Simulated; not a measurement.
**CH2N (doublet): wave-function methods side by side at distance N1–C2 = 0.983 Å, cc-pVDZ**

Aim: climb from Hartree-Fock through coupled cluster and multireference methods for CH2N (doublet) at one geometry and basis, and see what each rung misses.

The runs use an electronic-structure code, Gaussian basis; cc-pVDZ, core rule «outside noble gas», up to 2 orbitals frozen.

Plan: UHF; CCSD(T) on ROHF; CCSD(T) on UHF; BCCD(T) on ROHF; CISD; CCSDT(Q) on ROHF; CCSDT(Q) on UHF; CASSCF and MRCISD+Q, 3 electrons in 3 orbitals; CASSCF and NEVPT2, 3 electrons in 3 orbitals; CASSCF and MRCISD+Q, 11 electrons in 10 orbitals; CASSCF and NEVPT2, 11 electrons in 10 orbitals.

22 further runs of the same task are left out: 4 for a known fault of the program, 15 that didn't finish, 3 set aside as unsound or not needed.

### Step 1. The system

The geometry derives from a PBE0/def2-TZVP stationary point (not a proven minimum). One bond is set to the value named and the two fragments are kept rigid.

4 atoms, charge 0, spin multiplicity 2.

Atoms are counted from 1 here; the program's logs count them from 0.

Bond lengths: N1–C2 0.983 Å, C2–H3 1.099 Å, C2–H4 1.099 Å. Angles: N1–C2–H3 121.4°, N1–C2–H4 121.4°, H3–C2–H4 117.1°.

In the tables R marks a restricted open-shell determinant and U an unrestricted one; 'valence' is the active space of 11 electrons in 10 orbitals; 'pair' is the active space of 3 electrons in 3 orbitals; energies count from the table's Hartree-Fock row.

### Step 2. UHF

in.yaml reads:

```yaml
crystal:
  periodic: [false, false, false]
  atoms:
    - {symbol: N, position_ang: [0.000000, 0.000000, 0.533048]}
    - {symbol: C, position_ang: [0.000000, 0.000000, -0.449952]}
    - {symbol: H, position_ang: [0.000000, -0.937350, -1.022881]}
    - {symbol: H, position_ang: [0.000000, 0.937349, -1.022881]}
basis:
  gaussian: {orbitals: cc-pVDZ}
magnetization: {spin_polarized: true, initial_magnetization: 1}
hamiltonian: {xc: hf}
output: {orbitals: {seedname: orbitals}}
```

Launch:

```
$ dft run in.yaml --threads 1 --pin off --events-out ev --progress --plain --max-ram 2393MiB
```

Standard output:

```text
Functional definition: HF
  name "HF"
  cite "Fock, Z. Phys. 61, 126 (1930) doi:10.1007/BF01340294"
  parent pbe
  exchange = exact_x
  correlation = 0
353 factors; integrals over basis functions are off by at most 8.5e-4 eV
mean field evaluation 1: about -2535.2297 eV, gradient 2.1e1 eV
mean field evaluation 2: about -2535.2323 eV, gradient 2.1e1 eV
mean field evaluation 4: about -2537.6544 eV, gradient 2.5e0 eV
mean field evaluation 8: about -2537.7507 eV, gradient 9.3e-2 eV
mean field -2537.75087284 eV, -93.2606244276 hartree, gradient 1.4e-5 eV, S^2 0.777258; 0 other end points of the search recorded, 0 dependent functions left out
reference -2537.75087284 eV, -93.2606244276 hartree; 8, 7 occupied and 30, 31 virtual orbitals, 353 factors
Total energy: -2537.75087284 eV, -93.2606244276 hartree
```

Wall time 0.18 s (1 thread of Intel Xeon 6975P-C, shared host).

From the report: ⟨S²⟩ of the determinant 0.777 (pure doublet: 0.75).

### Step 3. CCSD(T) on ROHF

Changes to in.yaml since step 2:

```diff
@@ -9,4 +9,4 @@
   gaussian: {orbitals: cc-pVDZ}
-magnetization: {spin_polarized: true, initial_magnetization: 1}
-hamiltonian: {xc: hf}
-output: {orbitals: {seedname: orbitals}}
+magnetization: {spin_polarized: false, initial_magnetization: 1}
+correlation: {method: ccsd_t, electrons: outside_noble_gas}
+output: {forces: true}
```

The command is unchanged.

Standard output, cut to the lines that bear on the results:

```text
Functional definition: HF
  name "HF"
  cite "Fock, Z. Phys. 61, 126 (1930) doi:10.1007/BF01340294"
  parent pbe
[...]
353 factors; integrals over basis functions are off by at most 8.5e-4 eV
[...]
mean field -2537.52085066 eV, -93.2521712685 hartree, gradient 7.3e-7 eV, S^2 0.750000; 0 other end points of the search recorded, 0 dependent functions left out
[...]
2 core orbitals not correlated: weight in the atoms' cores, before any rotation towards them, 1.000 or more for the frozen orbitals, at most 0.000 for the correlated occupied ones
reference -2537.52085066 eV, -93.2521712685 hartree; 6, 5 occupied and 30, 31 virtual orbitals, 353 factors
second order -6.80723391 eV of doubles, -0.12156832 eV of singles
cycle   1  -7.32355910 eV  change   -3.9e-1 eV  update   6.0e-2
[...]
cycle  11  -7.58495877 eV  change   -1.1e-6 eV  update   1.1e-6
perturbative correction -0.20409050 eV, -0.0075001875 hartree
[...]
Total energy: -2545.30989993 eV, -93.5384135495 hartree
Atom 0 at     0.000000     0.000000     0.533048 Å, force     0.000000    -0.000000    51.055338 eV/Å
Atom 1 at     0.000000     0.000000    -0.449952 Å, force     0.000000     0.000000   -48.143858 eV/Å
Atom 2 at     0.000000    -0.937350    -1.022881 Å, force    -0.000000    -0.888317    -1.455740 eV/Å
Atom 3 at     0.000000     0.937349    -1.022881 Å, force     0.000000     0.888317    -1.455740 eV/Å
Dipole moment:    -0.000000     0.000000    -0.431860 e Å
```

Wall time 1.7 s (1 thread of Intel Xeon 6975P-C, shared host).

From the report: correlation -7.7890 eV; T1 0.023; largest double amplitude 0.07.

### Step 4. CCSD(T) on UHF

Changes to in.yaml since step 3:

```diff
@@ -9,3 +9,3 @@
   gaussian: {orbitals: cc-pVDZ}
-magnetization: {spin_polarized: false, initial_magnetization: 1}
+magnetization: {spin_polarized: true, initial_magnetization: 1}
 correlation: {method: ccsd_t, electrons: outside_noble_gas}
```

The command is unchanged.

Standard output, cut to the lines that bear on the results:

```text
Functional definition: HF
  name "HF"
  cite "Fock, Z. Phys. 61, 126 (1930) doi:10.1007/BF01340294"
  parent pbe
[...]
353 factors; integrals over basis functions are off by at most 8.5e-4 eV
[...]
mean field -2537.75087284 eV, -93.2606244276 hartree, gradient 4.2e-6 eV, S^2 0.777258; 0 other end points of the search recorded, 0 dependent functions left out
2 core orbitals not correlated: weight in the atoms' cores, before any rotation towards them, 1.000 or more for the frozen orbitals, at most 0.000 for the correlated occupied ones
reference -2537.75087284 eV, -93.2606244276 hartree; 6, 5 occupied and 30, 31 virtual orbitals, 353 factors
second order -6.66770265 eV of doubles, -0.00000000 eV of singles
cycle   1  -7.09434470 eV  change   -4.3e-1 eV  update   5.8e-2
[...]
cycle  10  -7.35935148 eV  change   -8.1e-7 eV  update   2.8e-6
perturbative correction -0.19854270 eV, -0.0072963095 hartree
[...]
Total energy: -2545.30876702 eV, -93.5383719157 hartree
Atom 0 at     0.000000     0.000000     0.533048 Å, force    -0.000000    -0.000000    51.053189 eV/Å
Atom 1 at     0.000000     0.000000    -0.449952 Å, force     0.000000     0.000000   -48.145063 eV/Å
Atom 2 at     0.000000    -0.937350    -1.022881 Å, force     0.000000    -0.886190    -1.454063 eV/Å
Atom 3 at     0.000000     0.937349    -1.022881 Å, force     0.000000     0.886190    -1.454063 eV/Å
Dipole moment:    -0.000000     0.000000    -0.431846 e Å
```

Run time: 1.8 s. Hardware: 1 thread of Intel Xeon 6975P-C, shared host.

From the report: ⟨S²⟩ of the determinant 0.777 (pure doublet: 0.75); correlation -7.5579 eV; T1 0.017; largest double amplitude 0.07.

### Step 5. BCCD(T) on ROHF

Changes to in.yaml since step 4:

```diff
@@ -9,4 +9,3 @@
   gaussian: {orbitals: cc-pVDZ}
-magnetization: {spin_polarized: true, initial_magnetization: 1}
-correlation: {method: ccsd_t, electrons: outside_noble_gas}
-output: {forces: true}
+magnetization: {spin_polarized: false, initial_magnetization: 1}
+correlation: {method: bccd_t, electrons: outside_noble_gas}
```

Same command.

Standard output, cut to the lines that bear on the results:

```text
Functional definition: HF
  name "HF"
  cite "Fock, Z. Phys. 61, 126 (1930) doi:10.1007/BF01340294"
  parent pbe
[...]
353 factors; integrals over basis functions are off by at most 8.5e-4 eV
[...]
mean field -2537.52085066 eV, -93.2521712685 hartree, gradient 7.3e-7 eV, S^2 0.750000; 0 other end points of the search recorded, 0 dependent functions left out
[...]
2 core orbitals not correlated: weight in the atoms' cores, before any rotation towards them, 1.000 or more for the frozen orbitals, at most 0.000 for the correlated occupied ones
reference -2537.52085066 eV, -93.2521712685 hartree; 6, 5 occupied and 30, 31 virtual orbitals, 353 factors
second order -6.80723391 eV of doubles, -0.12156832 eV of singles
cycle   1  -7.35855586 eV  change   -4.3e-1 eV  update   6.1e-2
[...]
cycle  10  -7.57697948 eV  change    4.5e-6 eV  update   6.2e-6
perturbative correction -0.21180456 eV, -0.0077836741 hartree
Total energy: -2545.30963471 eV, -93.5384038028 hartree
```

Wall time 0.96 s (1 thread of Intel Xeon 6975P-C, shared host).

From the report: correlation -7.7888 eV; largest double amplitude 0.07.

### Step 6. CISD

Changes to in.yaml since step 5:

```diff
@@ -10,2 +10,2 @@
 magnetization: {spin_polarized: false, initial_magnetization: 1}
-correlation: {method: bccd_t, electrons: outside_noble_gas}
+correlation: {active_space: {ras: {orbitals: [5, 1, 30], electrons: 11, max_holes: 2, max_particles: 2}, fixed_orbitals: true}}
```

Launched as before.

Standard output:

```text
Functional definition: HF
  name "HF"
  cite "Fock, Z. Phys. 61, 126 (1930) doi:10.1007/BF01340294"
  parent pbe
  exchange = exact_x
  correlation = 0
353 factors; integrals over basis functions are off by at most 8.5e-4 eV
mean field evaluation 1: about -2535.1773 eV, gradient 2.7e1 eV
mean field evaluation 2: about -2535.1798 eV, gradient 2.7e1 eV
mean field evaluation 4: about -2537.4526 eV, gradient 2.3e0 eV
mean field evaluation 8: about -2537.5208 eV, gradient 5.4e-2 eV
mean field -2537.52085066 eV, -93.2521712685 hartree, gradient 7.3e-7 eV, S^2 0.750000; 0 other end points of the search recorded, 0 dependent functions left out
reference -2537.52085066 eV, -93.2521712685 hartree; 8, 7 occupied and 30, 31 virtual orbitals, 353 factors
state -2544.61761346 eV, -93.5129724909 hartree
Total energy: -2544.61761346 eV, -93.5129724909 hartree
```

Run time: 1.6 s. Hardware: 1 thread of Intel Xeon 6975P-C, shared host.

From the report: 15,794 determinants.

### Step 7. CCSDT(Q) on ROHF

Changes to in.yaml since step 6:

```diff
@@ -10,2 +10,2 @@
 magnetization: {spin_polarized: false, initial_magnetization: 1}
-correlation: {active_space: {ras: {orbitals: [5, 1, 30], electrons: 11, max_holes: 2, max_particles: 2}, fixed_orbitals: true}}
+correlation: {method: ccsdt_q, electrons: outside_noble_gas}
```

The command is unchanged.

Standard output, cut to the lines that bear on the results:

```text
Functional definition: HF
  name "HF"
  cite "Fock, Z. Phys. 61, 126 (1930) doi:10.1007/BF01340294"
  parent pbe
[...]
699 factors; integrals over basis functions are off by at most 1.7e-7 eV
[...]
mean field -2537.52089314 eV, -93.2521728294 hartree, gradient 7.3e-7 eV, S^2 0.750000; 0 other end points of the search recorded, 0 dependent functions left out
[...]
2 core orbitals not correlated: weight in the atoms' cores, before any rotation towards them, 1.000 or more for the frozen orbitals, at most 0.000 for the correlated occupied ones
reference -2537.52089314 eV, -93.2521728294 hartree; 6, 5 occupied and 30, 31 virtual orbitals, 699 factors
second order -6.80724606 eV of doubles, -0.12156840 eV of singles
cycle   1  -7.32355060 eV  change   -3.9e-1 eV  update   6.9e-2
[...]
cycle  15  -7.80342270 eV  change   -4.7e-7 eV  update   5.2e-7
perturbative correction -0.01278649 eV, -0.0004698950 hartree
Total energy: -2545.33710234 eV, -93.5394132194 hartree
```

It took 12 s on 1 thread of Intel Xeon 6975P-C, shared host; peak memory 0.31 GiB.

From the report: correlation -7.8162 eV; T1 0.023; largest double amplitude 0.08.

### Step 8. CCSDT(Q) on UHF

Changes to in.yaml since step 7:

```diff
@@ -9,3 +9,3 @@
   gaussian: {orbitals: cc-pVDZ}
-magnetization: {spin_polarized: false, initial_magnetization: 1}
+magnetization: {spin_polarized: true, initial_magnetization: 1}
 correlation: {method: ccsdt_q, electrons: outside_noble_gas}
```

The command is unchanged.

Standard output, cut to the lines that bear on the results:

```text
Functional definition: HF
  name "HF"
  cite "Fock, Z. Phys. 61, 126 (1930) doi:10.1007/BF01340294"
  parent pbe
[...]
699 factors; integrals over basis functions are off by at most 1.7e-7 eV
[...]
mean field -2537.75091523 eV, -93.2606259852 hartree, gradient 4.2e-6 eV, S^2 0.777257; 0 other end points of the search recorded, 0 dependent functions left out
2 core orbitals not correlated: weight in the atoms' cores, before any rotation towards them, 1.000 or more for the frozen orbitals, at most 0.000 for the correlated occupied ones
reference -2537.75091523 eV, -93.2606259852 hartree; 6, 5 occupied and 30, 31 virtual orbitals, 699 factors
second order -6.66771407 eV of doubles, -0.00000000 eV of singles
cycle   1  -7.09433627 eV  change   -4.3e-1 eV  update   6.7e-2
[...]
cycle  15  -7.57403285 eV  change   -5.1e-7 eV  update   6.3e-7
perturbative correction -0.01270006 eV, -0.0004667186 hartree
Total energy: -2545.33764813 eV, -93.5394332770 hartree
```

Wall time 10 s (1 thread of Intel Xeon 6975P-C, shared host); peak memory 0.28 GiB.

From the report: ⟨S²⟩ of the determinant 0.777 (pure doublet: 0.75); correlation -7.5867 eV; T1 0.017; largest double amplitude 0.08.

(Continued in part 2 of 2.)
